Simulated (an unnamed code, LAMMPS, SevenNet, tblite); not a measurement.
## Elastic constant C11 of fluorite CaF₂: levels of theory against measurement

Reference value: 164 GPa (measured, temperature not stated, not corrected to a static lattice; as tabulated in Råsander and Moram (2015), arXiv:1505.02379).

```
level (code)                                  value (GPa)  cell (Å³/atom)  difference (%)
--------------------------------------------  -----------  --------------  --------------
ionic model grimes-caf2 (rigid ions, LAMMPS)          165           13.80            +0.6
GFN1-xTB (tblite)                                     151           11.30            -7.9
GFN2-xTB (tblite)                                     217            9.40             +32
SevenNet-0 (SevenNet)                                 142           14.01           -13.4
SevenNet-l3i5 (SevenNet)                              147           13.95           -10.4
LDA (unnamed code)                                          186           12.59           +13.4
PBE (unnamed code)                                          154           13.95            -6.1
PBEsol (unnamed code)                                       166           13.27            +1.2
r²SCAN (unnamed code)                                       172           13.41            +4.9
```

Leaving aside ionic model grimes-caf2, which can be fitted to such values or carry a doubt: The reference's temperature isn't stated, so close values are not ranked against it. Off by more than 25 % (a bound picked here): GFN2-xTB (+32 %).

The reference has no zero-point or thermal correction, while the calculations are for a static lattice, so the differences are not the levels' errors alone. A static lattice is as a rule stiffer than a warm one, by over a tenth in soft solids.  GFN1-xTB, GFN2-xTB: the method was fitted mainly to molecules. GFN1-xTB, GFN2-xTB: the run uses a supercell at the zone centre in place of a k mesh. GFN2-xTB: the relaxed volume lies over a fifth from the starting cell. Each level is taken at its own relaxed cell. Cutoffs differ between the levels. The unnamed code's density-functional and Hartree–Fock values are scalar-relativistic unless marked +SOC, with PAW data made under PBE.

Empirical potentials (ionic model grimes-caf2) are fitted to chosen data, which need not cover the solid at hand: agreement can be built in, and what lay outside the fit can be far off. Machine-learned potentials (SevenNet-0, SevenNet-l3i5) are trained on DFT data, which may include these solids.

Differences are worked out from the printed values.

The unnamed code is an electronic-structure program.
